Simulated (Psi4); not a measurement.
# r2SCAN/6-31G(d) (Cartesian functions) run of N2 (nitrogen)

Aim: a structure relaxation of N2 (nitrogen). 

The calculation is run with Psi4 1.11.

5 further runs of the same task are left out: 1 that didn't finish, 4 set aside as unsound or not needed.

**What was measured.**

Huber and Herzberg, Constants of Diatomic Molecules quotes, for the gas: bond length 1.09769 Å.

How close the calculation comes is told below.

### Step 1. The structure to begin with

N2: 2 atoms, total charge 0, spin state singlet. SMILES: `N#N`. Geometry: relaxed at PBE0-D4/def2-TZVP. The run starts from this shape.

Bond lengths: N1–N2 1.090 Å.

### Step 2. A geometry optimisation at r2SCAN/6-31G(d) (Cartesian functions)

File calc.inp:

```
memory 1600 MB

molecule {
  0 1
  N      0.465500    -0.150300     0.239800
  N     -0.465500     0.150300    -0.239800
}

set {
  basis         6-31G*
  scf_type      direct
  geom_maxiter  60
  g_convergence qchem
}

E, wfn = optimize("r2scan", return_wfn=True)
```

Started as:

```
$ psi4 -n 1 calc.inp calc.out
```

calc.out:

```text
[...]
  Running in d2h symmetry.
[...]
  Nuclear repulsion =   23.798341769446314
[...]
  Multiplicity = 1
[...]
  Nalpha       = 7
  Nbeta        = 7
[...]
    Number of basis functions: 30
[...]
   @DF-RKS iter   1:  -109.42415398840618   -3.87765e-01   2.19684e-02 ADIIS/DIIS
[...]
   @RKS iter   9:  -109.46372626131796   -8.14282e-12   7.57001e-09 DIIS
[...]
    Orbital Energies [Eh]
    ---------------------
    Doubly Occupied:
       1Ag   -14.286287     1B3u  -14.285017     2Ag    -1.083025
       2B3u   -0.521442     1B1u   -0.432333     1B2u   -0.432333
       3Ag    -0.384951
[...]
  @RKS Final Energy:  -109.46372626131796
   => Energetics <=
    Nuclear Repulsion Energy =             23.3990511120159681
    One-Electron Energy =                -194.0157452343866282
    Two-Electron Energy =                  74.7634039734571729
    DFT Exchange-Correlation Energy =     -13.6104361124044786
    Empirical Dispersion Energy =           0.0000000000000000
    VV10 Nonlocal Energy =                  0.0000000000000000
    Total Energy =                       -109.4637262613179587
[...]
 Multipole Moments:
 ------------------------------------------------------------------------------------
     Multipole            Electronic (a.u.)      Nuclear  (a.u.)        Total (a.u.)
 ------------------------------------------------------------------------------------
 L = 1.  Multiply by 2.5417464519 to convert [e a0] to [Debye]
 Dipole X            :          0.0000000            0.0000000            0.0000000
 Dipole Y            :          0.0000000            0.0000000            0.0000000
 Dipole Z            :          0.0000000            0.0000000            0.0000000
 Magnitude           :                                                    0.0000000
[...]
  -Total Gradient:
     Atom            X                  Y                   Z
    ------   -----------------  -----------------  -----------------
       1       -0.000024613192    -0.000000000000     0.000000000000
       2        0.000024613192     0.000000000000     0.000000000000
[...]
    Final optimized geometry and variables:
    Molecular point group: d2h
    Full point group: D_inf_h
    Geometry (in Angstrom), charge = 0, multiplicity = 1:
    N            0.554075530642     0.000000000000     0.000000000000
    N           -0.554075530642    -0.000000000000     0.000000000000
    Psi4 run time: 0:00:09.16
[...]
```

On the terminal:

```text
Optimizer: Optimization complete!
```

It took 11 s on 1 thread of Intel Xeon Platinum 8375C at 2.90GHz (Ice Lake), shared host; peak memory 0.31 GiB.

Step by step:

```csv
step,energy from the first frame kept (eV),largest force (eV/Å)
0,0.0000,3.0300
1,-0.0268,0.3074
2,-0.0271,0.0196
3,-0.0271,0.0013
```

After the run. Bond lengths: N1–N2 1.108 Å.

### Step 3. Summary of results

Level: r2SCAN/6-31G* (Cartesian functions).

```
               quantity          value
total energy at the end  -109.46373 Eh
          dipole moment         0.00 D
            HOMO energy      -10.48 eV
            LUMO energy       -1.55 eV
          HOMO–LUMO gap        8.92 eV
            bond length        1.108 Å
```

In words: At the final geometry: Bond lengths: N1–N2 1.108 Å. The optimisation took 4 steps and changed the energy by -0.027 eV. Experiment gives 1.098 Å for the bond length (Huber and Herzberg, Constants of Diatomic Molecules), so the computed value is 0.010 Å (1.0 %) too high.
